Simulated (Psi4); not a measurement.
# H2O (water): wB97M-V/aug-cc-pVTZ

Aim: the vertical electron affinity of H2O (water) at wB97M-V/aug-cc-pVTZ, from 2 runs. 

The results are computed with Psi4 1.11.

1 further run of the same task is left out (it didn't finish).

**Measured values to compare with.**

From NIST CCCBDB, for the gas: dipole moment 1.85 D.

The results are compared with them further down.

## (1) The structure to begin with

The species is H2O (3 atoms), meant as a singlet with charge 0. As SMILES, `O`. Geometry: relaxed at PBE0-D4/def2-TZVP.

Bond lengths: O1–H2 0.960 Å, O1–H3 0.960 Å. Angles: H2–O1–H3 105.1°.

## (2) A single-point energy at wB97M-V/aug-cc-pVTZ

Contents of h2o.json:

```json
{
  "schema_name": "qcschema_input",
  "schema_version": 1,
  "molecule": {
    "schema_name": "qcschema_molecule",
    "schema_version": 2,
    "symbols": ["O", "H", "H"],
    "geometry": [-0.5720201, 0.37832317, -0.26569549, 0.88155724, 1.03632581, 0.59583065, -0.30953714, -1.41464898, -0.33013515],
    "molecular_charge": 0,
    "molecular_multiplicity": 1,
    "fix_symmetry": "c1"
  },
  "driver": "energy",
  "model": {
    "method": "wb97m-v",
    "basis": "aug-cc-pVTZ"
  },
  "keywords": {
    "reference": "rks",
    "puream": true,
    "e_convergence": 1e-09,
    "d_convergence": 1e-08,
    "scf_type": "pk",
    "dft_radial_points": 99,
    "dft_spherical_points": 590
  }
}
```

Run with:

```bash
$ psi4 --qcschema h2o.json -n 1 --memory 1600MB
```

stdout, shortened:

```text
[...]
  Running in c1 symmetry.
[...]
  Nuclear repulsion =    9.171300737834468
[...]
  Multiplicity = 1
[...]
  Nalpha       = 5
  Nbeta        = 5
[...]
    Number of basis functions: 92
[...]
   @RKS iter   1:   -76.29671119215253   -3.44583e-01   6.71633e-03 DIIS/ADIIS
[...]
   @RKS iter   9:   -76.43258683286352   -4.16520e-11   6.67995e-09 DIIS
[...]
    Orbital Energies [Eh]
    ---------------------
    Doubly Occupied:
       1A    -19.340718     2A     -1.144411     3A     -0.643244
       4A     -0.503223     5A     -0.428162
[...]
  @RKS Final Energy:   -76.43258683286352
   => Energetics <=
    Nuclear Repulsion Energy =              9.1713007378344678
    One-Electron Energy =                -122.9462601753468505
    Two-Electron Energy =                  43.9529892445753418
    DFT Exchange-Correlation Energy =      -6.6531800197160385
    Empirical Dispersion Energy =           0.0000000000000000
    VV10 Nonlocal Energy =                  0.0425633797895418
    Total Energy =                        -76.4325868328635352
[...]
 Multipole Moments:
 ------------------------------------------------------------------------------------
     Multipole            Electronic (a.u.)      Nuclear  (a.u.)        Total (a.u.)
 ------------------------------------------------------------------------------------
 L = 1.  Multiply by 2.5417464519 to convert [e a0] to [Debye]
 Dipole X            :         -0.2093362            0.8318109            0.6224748
 Dipole Y            :          0.1264331           -0.5024246           -0.3759915
 Dipole Z            :          0.0000000           -0.0000000            0.0000000
 Magnitude           :                                                    0.7272169
[...]
```

The result, in JSON:

```text
{
 "driver": "energy",
 "model": {
  "method": "wb97m-v",
  "basis": "aug-cc-pVTZ"
 },
 "success": true,
 "return_result": -76.43258683286352,
 "properties": {
  "calcinfo_nbasis": 92,
  "calcinfo_nmo": 92,
  "calcinfo_nalpha": 5,
  "calcinfo_nbeta": 5,
  "calcinfo_natom": 3,
  "nuclear_repulsion_energy": 9.171300737834468,
  "return_energy": -76.43258683286352,
  "scf_one_electron_energy": -122.94626017534685,
  "scf_two_electron_energy": 43.95298924457534,
  "scf_vv10_energy": 0.04256337978954181,
  "scf_xc_energy": -6.6531800197160385,
  "scf_dipole_moment": [0.6224747758478267, -0.37599154667141227, 5.368325235723117e-15],
  "scf_total_energy": -76.43258683286352,
  "scf_iterations": 9
 }
}
```

Wall time 20 s (1 thread of Intel Xeon 6975P-C (Granite Rapids), shared host); peak memory 1 GiB.

## (3) The doublet anion

Contents of calc.dat:

```
memory 1.6 GB

molecule m {
  -1 2
  O
  H 1 0.959561
  H 1 0.959519 2 105.05009
  units angstrom
  symmetry c1
  no_reorient
  no_com
}

set basis aug-cc-pVTZ
set reference uks
set puream true
set e_convergence 1e-09
set d_convergence 1e-08
set scf_type pk
set dft_radial_points 99
set dft_spherical_points 590
set maxiter 100

energy_value = energy("wb97m-v")
```

Run with:

```bash
$ psi4 calc.dat calc.out -n 1
```

calc.out, shortened:

```text
[...]
  Running in c1 symmetry.
[...]
  Nuclear repulsion =    9.171301060888933
[...]
  Multiplicity = 2
[...]
  Nalpha       = 6
  Nbeta        = 5
[...]
    Number of basis functions: 92
[...]
   @UKS iter   1:   -76.18673072513188   -2.34603e-01   7.77604e-03 ADIIS/DIIS
[...]
   @UKS iter  13:   -76.40613603743988   -2.08900e-12   2.97043e-09 DIIS
[...]
   @S^2 Observed:                7.503674271E-01
[...]
    Orbital Energies [Eh]
    ---------------------
    Alpha Occupied:
       1A    -19.159160     2A     -0.962941     3A     -0.461541
       4A     -0.326224     5A     -0.248983     6A      0.033161
    Alpha Virtual:
       7A      0.136772     8A      0.184386     9A      0.237010
      10A      0.237750    11A      0.243770    12A      0.289695
      13A      0.294347    14A      0.317896    15A      0.342559
      16A      0.354052    17A      0.359408    18A      0.467707
      19A      0.489345    20A      0.647314    21A      0.709792
      22A      0.772654    23A      0.776361    24A      0.796956
      25A      0.893415    26A      0.898514    27A      0.913184
[...]
  @UKS Final Energy:   -76.40613603743988
   => Energetics <=
    Nuclear Repulsion Energy =              9.1713010608889327
    One-Electron Energy =                -124.7301872529738489
    Two-Electron Energy =                  45.7739027046043105
    DFT Exchange-Correlation Energy =      -6.6665295821049551
    Empirical Dispersion Energy =           0.0000000000000000
    VV10 Nonlocal Energy =                  0.0453770321456808
    Total Energy =                        -76.4061360374398788
[...]
 Multipole Moments:
 ------------------------------------------------------------------------------------
     Multipole            Electronic (a.u.)      Nuclear  (a.u.)        Total (a.u.)
 ------------------------------------------------------------------------------------
 L = 1.  Multiply by 2.5417464519 to convert [e a0] to [Debye]
 Dipole X            :          1.4267232           -0.7711998            0.6555234
 Dipole Y            :          1.0939645           -0.5912620            0.5027025
 Dipole Z            :         -0.0000000            0.0000000           -0.0000000
 Magnitude           :                                                    0.8260876
[...]
```

It took 34 s on 1 thread of Intel Xeon 6975P-C (Granite Rapids), shared host; peak memory 1 GiB.

## (4) Summary of results

At wB97M-V/aug-cc-pVTZ:

```
                                         quantity         value
                        singlet H2O: total energy  -76.43259 Eh
                       singlet H2O: dipole moment        1.85 D
                         singlet H2O: HOMO energy     -11.65 eV
                         singlet H2O: LUMO energy       0.24 eV
                       singlet H2O: HOMO–LUMO gap      11.89 eV
                      doublet anion: total energy  -76.40614 Eh
doublet anion: HOMO energy (highest over α and β)       0.90 eV
 doublet anion: LUMO energy (lowest over α and β)       3.72 eV
                              doublet anion: ⟨S²⟩         0.750
vertical electron affinity (to the doublet anion)     -0.720 eV
```

**Reading.** The anion lies 0.72 eV (69.4 kJ/mol) above the neutral: the electron isn't bound at this level, and such a value depends on the basis. At wB97M-V/aug-cc-pVTZ: Experiment gives 1.85 D for the dipole moment (NIST CCCBDB), so the computed value is within 0.01 D. The HOMO (doublet anion) lies at positive energy, 0.90 eV; only total energies tell whether the electron is bound.
